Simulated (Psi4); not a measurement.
**AlCl (aluminium monochloride): DSD-PBEP86/aug-cc-pVTZ (density fitting for correlation)**

Aim: the energy change on altering one bond length of AlCl (aluminium monochloride) at DSD-PBEP86/aug-cc-pVTZ (density fitting for correlation), from 2 runs. 

The calculation is run with Psi4 1.11.

4 further runs of the same task are left out: 4 that didn't finish.

**Experimental background.**

For the free AlCl molecule, ultraviolet absorption in laser-ablated gas cooled by helium puts the A¹Π(v′=0) ← X¹Σ⁺(v=0) Q branch of Al³⁵Cl, a peak of overlapping lines, at 38237.4877 ± 0.0005 cm⁻¹ [1]. Laser-induced fluorescence in a cryogenic buffer-gas beam used the same Q transitions, at a nominal wavelength of 261.5 nm [2]. A Dunham fit to the absorption data, which cover only the 0–0 and 1–1 bands, gives a minimum-to-minimum energy Tₑ of 38253.22 ± 0.02 cm⁻¹ [1]. The Q-branch peak lies about 16 cm⁻¹ below this, chiefly because the zero-point energy is smaller in the A state.

For the A state, the fit gives harmonic frequencies ωₑ of 452.54 ± 0.05 cm⁻¹ (Al³⁵Cl) and 447.19 ± 0.05 cm⁻¹ (Al³⁷Cl) [1]; anharmonicity puts the fundamentals about 11 cm⁻¹ lower. The rotational constants Bₑ are 0.24535 ± 0.00002 and 0.23958 ± 0.00002 cm⁻¹, respectively [1]. The equilibrium bond length is reported as 2.1220 Å [1], but Bₑ implies a bond about 0.002 Å longer, so the third decimal is doubtful.

For the a³Π₁ state, two experimental Tₑ values quoted from earlier work are 24593.84 and 24855.46 cm⁻¹ [1]. Their difference is close to the zero-point energy of the triplet state, so the higher value may refer to its v=0 level, counted from the ground-state minimum, rather than to its own minimum. The same two experiments give a³Π₁–a³Π₀ splittings of 65.84 and 62.36 cm⁻¹, and a³Π₂–a³Π₁ splittings of 64.16 and 64.29 cm⁻¹ [1]; the spread is thus much larger for the lower interval.

Sources

[1] "Spectroscopy on the $A^1\Pi \leftarrow X^1\Sigma^+$ Transition of Buffer-Gas Cooled AlCl" (2021, arXiv:2105.01211)
[2] "Low Duty Cycle Pulsed UV Technique for Spectroscopy of Aluminum Monochloride" (2024, arXiv:2406.03483)

This is context; the session makes no direct comparison.

## 1. The structure to begin with

AlCl has 2 atoms, charge 0, and is taken as a singlet. As SMILES, `[Al][Cl]`. The bond length is the measured one.

Bond lengths: Al1–Cl2 2.130 Å.

## 2. The energy at DSD-PBEP86/aug-cc-pVTZ (density fitting for correlation)

The input, calc.in:

```
memory 1.6 GB

molecule system {
  0 1
  Al     0.000000     0.000000     0.000000
  Cl     0.000000     0.000000     2.130113
  units angstrom
  symmetry c1
}

set puream true
set e_convergence 1e-09
set d_convergence 1e-08
set scf_type pk
set dft_radial_points 99
set dft_spherical_points 590
set num_frozen_docc 10

e, wfn = energy('dsd-pbep86/aug-cc-pVTZ', return_wfn=True)
print_variables()
```

The run is started by

```console
psi4 -n 1 calc.in calc.out
```

calc.out:

```text
[...]
  Running in c1 symmetry.
[...]
  Nuclear repulsion =   54.902328448335837
[...]
  Multiplicity = 1
[...]
  Nalpha       = 15
  Nbeta        = 15
[...]
    Number of basis functions: 100
[...]
   @RKS iter   1:  -701.97625955833576   -4.81450e-01   2.34498e-03 DIIS/ADIIS
[...]
   @RKS iter   9:  -701.99972006782230   -2.06910e-11   3.22727e-09 DIIS
[...]
    Orbital Energies [Eh]
    ---------------------
    Doubly Occupied:
       1A   -103.666986     2A    -57.664999     3A    -10.163235
       4A     -7.726623     5A     -7.725675     6A     -7.725675
       7A     -4.666302     8A     -3.056661     9A     -3.056661
      10A     -3.055518    11A     -0.982512    12A     -0.503643
      13A     -0.420956    14A     -0.420956    15A     -0.306955
[...]
  @RKS Final Energy:  -701.99972006782230
   => Energetics <=
    Nuclear Repulsion Energy =             54.9023284483358367
    One-Electron Energy =               -1082.0923675245426239
    Two-Electron Energy =                 338.4763050786839926
    DFT Exchange-Correlation Energy =     -13.2859860702994865
    Empirical Dispersion Energy =           0.0000000000000000
    VV10 Nonlocal Energy =                  0.0000000000000000
    Total Energy =                       -701.9997200678224090
[...]
 Multipole Moments:
 ------------------------------------------------------------------------------------
     Multipole            Electronic (a.u.)      Nuclear  (a.u.)        Total (a.u.)
 ------------------------------------------------------------------------------------
 L = 1.  Multiply by 2.5417464519 to convert [e a0] to [Debye]
 Dipole X            :         -0.0000000            0.0000000           -0.0000000
 Dipole Y            :         -0.0000000            0.0000000           -0.0000000
 Dipole Z            :         -0.8659836            0.2658241           -0.6001594
 Magnitude           :                                                    0.6001594
[...]
```

Wall time 30 s (1 thread of Intel Xeon at 2.50GHz (Skylake/Cascade Lake), shared host); peak memory 0.9 GiB.

## 3. The distorted shape at the same level

The input, job.inp:

```
memory 1600 MB

molecule system {
  Al
  Cl 1 3.1952
  units angstrom
  symmetry c1
  no_reorient
  no_com
}

set globals {
  basis                aug-cc-pVTZ
  puream               true
  e_convergence        1e-09
  d_convergence        1e-08
  scf_type             pk
  dft_radial_points    99
  dft_spherical_points 590
  num_frozen_docc      10
}

energy("dsd-pbep86")
```

The run is started by

```console
psi4 -i job.inp -o job.out -n 1
```

job.out:

```text
[...]
  Running in c1 symmetry.
[...]
  Nuclear repulsion =   36.601202916271291
[...]
  Multiplicity = 1
[...]
  Nalpha       = 15
  Nbeta        = 15
[...]
    Number of basis functions: 100
[...]
   @RKS iter   1:  -701.85271873773570   -6.83210e-01   3.23872e-03 ADIIS/DIIS
[...]
   @RKS iter  11:  -701.92559538607634   -3.97904e-12   1.54477e-09 DIIS
[...]
    Orbital Energies [Eh]
    ---------------------
    Doubly Occupied:
       1A   -103.576558     2A    -57.760191     3A    -10.068865
       4A     -7.632728     5A     -7.631388     6A     -7.631388
       7A     -4.755672     8A     -3.144488     9A     -3.144488
      10A     -3.143247    11A     -0.858486    12A     -0.442225
      13A     -0.315932    14A     -0.314801    15A     -0.314801
[...]
  @RKS Final Energy:  -701.92559538607634
   => Energetics <=
    Nuclear Repulsion Energy =             36.6012029162712906
    One-Electron Energy =               -1046.1779720670119787
    Two-Electron Energy =                 320.9080193686100984
    DFT Exchange-Correlation Energy =     -13.2568456039458056
    Empirical Dispersion Energy =           0.0000000000000000
    VV10 Nonlocal Energy =                  0.0000000000000000
    Total Energy =                       -701.9255953860763384
[...]
 Multipole Moments:
 ------------------------------------------------------------------------------------
     Multipole            Electronic (a.u.)      Nuclear  (a.u.)        Total (a.u.)
 ------------------------------------------------------------------------------------
 L = 1.  Multiply by 2.5417464519 to convert [e a0] to [Debye]
 Dipole X            :         -0.0000000            0.0000000           -0.0000000
 Dipole Y            :         -0.0000000            0.0000000           -0.0000000
 Dipole Z            :         -4.1083971            0.3987400           -3.7096571
 Magnitude           :                                                    3.7096571
[...]
```

It took 33 s on 1 thread of Intel Xeon at 2.50GHz (Skylake/Cascade Lake), shared host; peak memory 0.89 GiB.

## 4. Summary of results

At DSD-PBEP86/aug-cc-pVTZ (density fitting for correlation), 10 core orbitals frozen:

```
                                                           quantity          value
                                          first shape: total energy  -702.13117 Eh
                     first shape: HOMO energy (SCF part's orbitals)       -8.35 eV
                     first shape: LUMO energy (SCF part's orbitals)       -0.24 eV
                   first shape: HOMO–LUMO gap (SCF part's orbitals)        8.11 eV
                                      distorted shape: total energy  -702.05650 Eh
                 distorted shape: HOMO energy (SCF part's orbitals)       -8.57 eV
                 distorted shape: LUMO energy (SCF part's orbitals)       -1.66 eV
               distorted shape: HOMO–LUMO gap (SCF part's orbitals)        6.90 eV
energy change with the Al1–Cl2 bond stretched from 2.130 to 3.195 Å       2.032 eV
```

With the Al1–Cl2 bond stretched from 2.130 to 3.195 Å the energy rises by 2.03 eV (196 kJ/mol). The first shape isn't relaxed at this level, so the change isn't measured from a minimum.
